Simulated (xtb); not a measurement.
xtb input (GFN2-xTB):

```bash
xtb mol.xyz --gfn 2 --sp --chrg 0 --uhf 1
```
mol.xyz:
```
11

C      0.00321063     1.07723153     0.05140708
C     -0.00311261    -1.04434114    -0.04983750
C     -1.09975982     0.06552535    -0.00413319
C      1.10012885     0.05829224     0.01004195
H      0.00642986     2.15734776     0.10295182
H      0.00083048    -1.63620330    -0.96378666
H     -0.01083500    -1.72051080     0.80359931
H     -1.75911514     0.02859720     0.87116926
H     -1.74750663     0.11249291    -0.88758417
H      1.74789278     0.01706635     0.89376693
H      1.75950128     0.10096206    -0.86498650
```

Output:

```
-----------------------------------------------------------
     |                   =====================                   |
     |                           x T B                           |
     |                   =====================                   |
     |                         S. Grimme                         |
     |          Mulliken Center for Theoretical Chemistry        |
     |                    University of Bonn                     |
      -----------------------------------------------------------

   xtb is free software: you can redistribute it and/or modify it under
   the terms of the GNU Lesser General Public License as published by
   the Free Software Foundation, either version 3 of the License, or
   (at your option) any later version.

   xtb is distributed in the hope that it will be useful,
   but WITHOUT ANY WARRANTY; without even the implied warranty of
   MERCHANTABILITY or FITNESS FOR A PARTICULAR PURPOSE.  See the
   GNU Lesser General Public License for more details.

   Cite this work as:
   * C. Bannwarth, E. Caldeweyher, S. Ehlert, A. Hansen, P. Pracht,
     J. Seibert, S. Spicher, S. Grimme, WIREs Comput. Mol. Sci., 2020, 11,
     e01493. DOI: 10.1002/wcms.1493

   for GFN2-xTB:
   * C. Bannwarth, S. Ehlert and S. Grimme., J. Chem. Theory Comput., 2019,
     15, 1652-1671. DOI: 10.1021/acs.jctc.8b01176
   for GFN1-xTB:
   * S. Grimme, C. Bannwarth, P. Shushkov, J. Chem. Theory Comput., 2017,
     13, 1989-2009. DOI: 10.1021/acs.jctc.7b00118
   for GFN0-xTB:
   * P. Pracht, E. Caldeweyher, S. Ehlert, S. Grimme, ChemRxiv, 2019, preprint.
     DOI: 10.26434/chemrxiv.8326202.v1
   for GFN-FF:
   * S. Spicher and S. Grimme, Angew. Chem. Int. Ed., 2020, 59, 15665-15673.
     DOI: 10.1002/anie.202004239

   for ALPB and GBSA implicit solvation:
   * S. Ehlert, M. Stahn, S. Spicher, S. Grimme, J. Chem. Theory Comput.,
     2021, 17, 4250-4261. DOI: 10.1021/acs.jctc.1c00471

   for ddCOSMO and CPCM-X implicit solvation:
   * M. Stahn, S. Ehlert, S. Grimme, J. Phys. Chem. A,
     2023, XX, XXXX-XXXX. DOI: 10.1021/acs.jpca.3c04382

   for DFT-D4:
   * E. Caldeweyher, C. Bannwarth and S. Grimme, J. Chem. Phys., 2017,
     147, 034112. DOI: 10.1063/1.4993215
   * E. Caldeweyher, S. Ehlert, A. Hansen, H. Neugebauer, S. Spicher,
     C. Bannwarth and S. Grimme, J. Chem. Phys., 2019, 150, 154122.
     DOI: 10.1063/1.5090222
   * E. Caldeweyher, J.-M. Mewes, S. Ehlert and S. Grimme, Phys. Chem. Chem. Phys.
     2020, 22, 8499-8512. DOI: 10.1039/D0CP00502A

   for sTDA-xTB:
   * S. Grimme and C. Bannwarth, J. Chem. Phys., 2016, 145, 054103.
     DOI: 10.1063/1.4959605

   in the mass-spec context:
   * V. Asgeirsson, C. Bauer and S. Grimme, Chem. Sci., 2017, 8, 4879.
[...]
         :: total energy             -12.027667816400 Eh    ::
         :: gradient norm              0.024211618497 Eh/a0 ::
         :: HOMO-LUMO gap              8.814406752975 eV    ::
         ::.................................................::
         :: SCC energy               -12.198835976872 Eh    ::
         :: -> isotropic ES            0.002195147287 Eh    ::
         :: -> anisotropic ES          0.003409236011 Eh    ::
         :: -> anisotropic XC          0.008743211975 Eh    ::
         :: -> dispersion             -0.004833870300 Eh    ::
         :: repulsion energy           0.171168160472 Eh    ::
         :: add. restraining           0.000000000000 Eh    ::
         :: total charge              -0.000000000000 e     ::
         :::::::::::::::::::::::::::::::::::::::::::::::::::::

           -------------------------------------------------
          |                Property Printout                |
           -------------------------------------------------

    * Orbital Energies and Occupations

         #    Occupation            Energy/Eh            Energy/eV
      -------------------------------------------------------------
         1        2.0000           -0.6323178             -17.2062
         2        2.0000           -0.5827005             -15.8561
         3        2.0000           -0.5729407             -15.5905
         4        2.0000           -0.5320736             -14.4785
         5        2.0000           -0.5145542             -14.0017
         6        2.0000           -0.5089416             -13.8490
         7        2.0000           -0.4658294             -12.6759
         8        2.0000           -0.4639635             -12.6251
         9        2.0000           -0.4394731             -11.9587
        10        2.0000           -0.4217660             -11.4768
        11        2.0000           -0.4182149             -11.3802
        12        1.0000           -0.2921760              -7.9505 (HOMO)
        13                          0.0317475               0.8639 (LUMO)
        14                          0.0378843               1.0309
        15                          0.1081915               2.9440
Note: The following floating-point exceptions are signalling: IEEE_UNDERFLOW_FLAG IEEE_DENORMAL
normal termination of xtb
        16                          0.1312652               3.5719
        17                          0.1368838               3.7248
        18                          0.1629538               4.4342
        19                          0.2039058               5.5486
        20                          0.2115254               5.7559
        21                          0.2390646               6.5053
        22                          0.3305791               8.9955
        23                          0.4777767              13.0010
      -------------------------------------------------------------
                  HL-Gap            0.3239235 Eh            8.8144 eV
             Fermi-level           -0.2427048 Eh           -6.6043 eV

     #   Z          covCN         q      C6AA      α(0)
     1   6 C        3.130    -0.071    29.556     8.901
     2   6 C        4.042    -0.057    21.518     6.589
     3   6 C        3.937    -0.053    21.457     6.583
     4   6 C        3.937    -0.053    21.457     6.583
     5   1 H        0.925     0.019     2.749     2.593
     6   1 H        0.925     0.030     2.581     2.512
     7   1 H        0.925     0.030     2.581     2.512
     8   1 H        0.924     0.039     2.466     2.456
     9   1 H        0.924     0.039     2.466     2.456
    10   1 H        0.924     0.039     2.466     2.456
    11   1 H        0.924     0.039     2.466     2.456

 Mol. C6AA /au·bohr⁶  :        926.814682
 Mol. C8AA /au·bohr⁸  :      20323.071347
 Mol. α(0) /au        :         46.096440

Wiberg/Mayer (AO) data.
largest (>0.10) Wiberg bond orders for each atom

 ---------------------------------------------------------------------------
     #   Z sym  total        # sym  WBO       # sym  WBO       # sym  WBO
 ---------------------------------------------------------------------------
     1   6 C    3.265 --     4 C    1.072     3 C    1.072     5 H    0.973
     2   6 C    3.992 --     3 C    1.002     4 C    1.002     6 H    0.984
                             7 H    0.984
     3   6 C    3.993 --     1 C    1.072     2 C    1.002     8 H    0.950
                             9 H    0.950
     4   6 C    3.993 --     1 C    1.072     2 C    1.002    11 H    0.950
                            10 H    0.950
     5   1 H    1.000 --     1 C    0.973
     6   1 H    0.999 --     2 C    0.984
     7   1 H    0.999 --     2 C    0.984
     8   1 H    0.997 --     3 C    0.950
     9   1 H    0.997 --     3 C    0.950
    10   1 H    0.997 --     4 C    0.950
    11   1 H    0.997 --     4 C    0.950
 ---------------------------------------------------------------------------

Topologies differ in total number of bonds
Writing topology from bond orders to xtbtopo.mol

molecular dipole:
                 x           y           z       tot (Debye)
 q only:       -0.000      -0.141      -0.007
   full:       -0.001      -0.171      -0.008       0.436
molecular quadrupole (traceless):
                xx          xy          yy          xz          yz          zz
 q only:        0.737      -0.004      -0.509       0.006      -0.013      -0.228
  q+dip:        0.471      -0.004      -0.703       0.001      -0.045       0.232
   full:        0.597      -0.004      -0.757       0.003      -0.044       0.160

           -------------------------------------------------
          | TOTAL ENERGY              -12.027667816400 Eh   |
          | GRADIENT NORM               0.024211618497 Eh/α |
          | HOMO-LUMO GAP               8.814406752975 eV   |
           -------------------------------------------------

------------------------------------------------------------------------
------------------------------------------------------------------------
 total:
 SCF:
```
